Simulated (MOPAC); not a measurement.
MOPAC input (AM1):

```
AM1 FORCE THERMO(298,298) PRECISE LET CHARGE=-1 GEO-OK AUX(PRECISION=9) THREADS=1
HO2

O     0.06216998 1    0.68634441 1   -0.04123448 1
O     0.03711514 1   -0.57188719 1   -0.01392395 1
H    -0.79517217 1   -0.87424025 1    0.44130018 1
```

Output:

```
 *******************************************************************************
 **                                                                           **
 **                              MOPAC v23.2.5                                **
 **                                                                           **
 *******************************************************************************
 ** MOPAC's Digital Object Identifier: https://doi.org/10.5281/zenodo.6511958 **
 **                                                                           **
 ** Please cite the open-source release paper for use of this MOPAC version:  **
 ** J. E. Moussa and J. J. P. Stewart (2026)                                  **
 ** MOPAC: An open-source semiempirical molecular orbital program             **
 ** J. Open Source Softw., 11(119), 8025, https://doi.org/10.21105/joss.08025 **
 *******************************************************************************

                              AM1 CALCULATION RESULTS

 *******************************************************************************
 *  AM1        - The AM1 Hamiltonian to be used
 *  GEO-OK     - OVERRIDE INTERATOMIC DISTANCE AND OTHER SAFETY CHECKS
 *
 *
 *
 *                 CHARGE ON SYSTEM = -1
 *
 *
 *
 *  LET        - OVERRIDE SOME SAFETY CHECKS
 *  PRECISE    - TIGHTER CRITERIA TO BE USED
 *  FORCE      - FORCE CALCULATION SPECIFIED
 *  AUX        - OUTPUT AUXILIARY INFORMATION
 *  THERMO     - THERMODYNAMIC QUANTITIES TO BE CALCULATED
 *******************************************************************************
AM1 FORCE THERMO(298,298) PRECISE LET CHARGE=-1 GEO-OK AUX(PRECISION=9) THREADS=1
 HO2

   ATOM   CHEMICAL          X               Y               Z
  NUMBER   SYMBOL      (ANGSTROMS)     (ANGSTROMS)     (ANGSTROMS)

     1       O          0.06216998  *   0.68634441  *  -0.04123448  *
     2       O          0.03711514  *  -0.57188719  *  -0.01392395  *
     3       H         -0.79517217  *  -0.87424025  *   0.44130018  *

          CARTESIAN COORDINATES

    NO.       ATOM           X           Y           Z

     1         O          0.0622      0.6863     -0.0412
     2         O          0.0371     -0.5719     -0.0139
     3         H         -0.7952     -0.8742      0.4413

  H: (AM1): M.J.S. DEWAR ET AL, J. AM. CHEM. SOC. 107 3902-3909 (1985)
  O: (AM1): M.J.S. DEWAR ET AL, J. AM. CHEM. SOC. 107 3902-3909 (1985)

           Empirical Formula: H O2  =     3 atoms

      MOLECULAR POINT GROUP   :   Cs

      RHF CALCULATION, NO. OF DOUBLY OCCUPIED LEVELS = 7

          HEAT OF FORMATION =     -17.950102 KCALS/MOLE

          CARTESIAN COORDINATE DERIVATIVES

   NUMBER  ATOM         X            Y            Z

     1       O     -0.017242     0.000128     0.000000
     2       O      0.014260    -0.006187     0.000000
     3       H      0.002982     0.006060     0.000000

 DIPOLE           X         Y         Z       TOTAL
 POINT-CHG.    -1.189     0.121    -0.000     1.195
 HYBRID         0.074     0.603    -0.000     0.608
 SUM           -1.115     0.724    -0.000     1.329

          GRADIENT NORM =   0.02418

          MOLECULAR WEIGHT =   33.01

          ROTATIONAL CONSTANTS IN CM(-1)

          A =   21.00636036   B =    1.23651540   C =    1.16777562

           PRINCIPAL MOMENTS OF INERTIA IN UNITS OF 10**(-40)*GRAM-CM**2

          A =        1.3326   B =       22.6384   C =       23.9710

          ORIENTATION OF MOLECULE IN FORCE CALCULATION

    NO.       ATOM         X         Y         Z

     1          O      -0.6586   -0.0287    0.0000
     2          O       0.6001   -0.0287    0.0000
     3          H       0.9288    0.9112   -0.0000

    FIRST DERIVATIVES WILL BE USED IN THE CALCULATION OF SECOND DERIVATIVES

    FOR POINT-GROUP Cs   THERE ARE   2 UNIQUE SYMMETRY FUNCTIONS.

(To convert to Hartree/Bohr^2, multiply by (10^(-21) x N x a0^2)/(4.184 x 627.51) =  0.0642)

           FORCE MATRIX IN MILLIDYNES/ANGSTROM

                  O  1       O  2       H  3
 ------------------------------------------
     O    1  11.188518
     O    2   9.478551  11.951730
     H    3   2.482840   5.563074   6.068093

          HEAT OF FORMATION =     -17.950102 KCALS/MOLE

          ZERO POINT ENERGY       9.158 KCAL/MOL

           NORMAL COORDINATE ANALYSIS (Total motion = 1 Angstrom)

   Root No.       1         2         3

                 1 A'      2 A'      3 A'

                1422.9    1750.5    3232.9

   x  O    1   -0.2904   -0.0643   -0.0197
   y  O    1    0.0189   -0.0429   -0.0013
   z  O    1   -0.0000    0.0000    0.0000
   x  O    2    0.3151    0.0129   -0.0011
   y  O    2   -0.0209    0.0603   -0.0533
   z  O    2    0.0000   -0.0000    0.0000
   x  H    3   -0.3920    0.8157    0.3300
   y  H    3    0.0311   -0.2758    0.8662
   z  H    3   -0.0000    0.0000   -0.0000

           MASS-WEIGHTED COORDINATE ANALYSIS (NORMAL COORDINATES)

   Root No.       1         2         3

                 1 A'      2 A'      3 A'

                1422.9    1750.5    3232.9

   x  O    1   -0.6591   -0.2706   -0.0821
   y  O    1    0.0430   -0.1805   -0.0053
   z  O    1   -0.0000    0.0000    0.0000
   x  O    2    0.7151    0.0544   -0.0047
   y  O    2   -0.0475    0.2536   -0.2225
   z  O    2    0.0000   -0.0000    0.0000
   x  H    3   -0.2233    0.8614    0.3458
   y  H    3    0.0177   -0.2913    0.9078
   z  H    3   -0.0000    0.0000   -0.0000

          DESCRIPTION OF VIBRATIONS

 VIBRATION          1    1A'         ATOM PAIR     ENERGY CONTRIBUTION    RADIAL
 FREQUENCY          1422.88         O 1 -- O 2         +72.2% ( 99.0%)     99.6%
 TRANSITION DIPOLE   2.3607         O 2 -- H 3         +27.8% ( 61.4%)      7.0%
 TRAVEL (Ang.)       0.0808
 REDUCED MASS        7.2677
 EFFECTIVE MASS     15.5221
 FORCE CONSTANT      8.6692

 VIBRATION          2    2A'         ATOM PAIR     ENERGY CONTRIBUTION    RADIAL
 FREQUENCY          1750.47         O 2 -- H 3         +93.2% ( 90.6%)      6.5%
 TRANSITION DIPOLE   0.1782         O 1 -- O 2          +6.8% ( 24.4%)     35.9%
 TRAVEL (Ang.)       0.2024
 REDUCED MASS        0.9408
 EFFECTIVE MASS      2.5832
 FORCE CONSTANT      1.6984

 VIBRATION          3    3A'         ATOM PAIR     ENERGY CONTRIBUTION    RADIAL
 FREQUENCY          3232.92         O 2 -- H 3         +99.6% ( 99.4%)     99.9%
 TRANSITION DIPOLE   1.1681         O 1 -- O 2          +0.4% (  6.5%)     11.3%
 TRAVEL (Ang.)       0.1492
 REDUCED MASS        0.9376
 EFFECTIVE MASS      1.3846
 FORCE CONSTANT      5.7736

      SYMMETRY NUMBER FOR POINT-GROUP Cs  =  1

          SYSTEM IS A GROUND STATE

 HO2

          MOLECULE IS NOT LINEAR

          THERE ARE  3 GENUINE VIBRATIONS IN THIS SYSTEM
          THIS THERMODYNAMICS CALCULATION IS LIMITED TO
          MOLECULES WHICH HAVE NO INTERNAL ROTATIONS

                    CALCULATED THERMODYNAMIC PROPERTIES
                                          *
   TEMP. (K)   PARTITION FUNCTION   H.O.F.    ENTHALPY  HEAT CAPACITY ENTROPY
                                   KCAL/MOL   CAL/MOLE    CAL/K/MOL  CAL/K/MOL

 298.00  VIB.     0.1001D+01                     5.3006     0.1280     0.0203
         ROT.     0.9593D+03                   888.2803     2.9808    16.6254
         INT.     0.9605D+03                   893.5809     3.1088    16.6456
         TRA.     0.1833D+27                  1480.4672     4.9680    36.4116
         TOT.                      -17.950    2374.0481     8.0768    53.0573

   *: NOTE: HEATS OF FORMATION ARE RELATIVE TO THE
            ELEMENTS IN THEIR STANDARD STATE AT 298K
              (=  Standard Enthalpy of Formation).

            Hvib:  Zero-point energy is not included.
                   frequencies of less than zero cm-1 are not included.
            Hrot = (3/2)RT
            Htra = (3/2)RT + pV = (5/2)RT

            Heat capacity is Cp, not Cv

          For more information, see: HTTP://OpenMOPAC.net/Manual/thermochemistry.html

           FORCE CONSTANT IN CARTESIAN COORDINATES (Millidynes/A)

    ATOM   CHEMICAL       X               Y               Z
   NUMBER   SYMBOL  FORCE CONSTANT  FORCE CONSTANT  FORCE CONSTANT

      1       O       11.071548        0.977398       -0.000208
      2       O        9.844578        6.772947       -0.001284
      3       H        2.152875        5.269623        0.000035

 **********************
 *                    *
 * JOB ENDED NORMALLY *
 *                    *
 **********************

 == MOPAC DONE ==
```

The dipole moment of an ion depends on the origin.
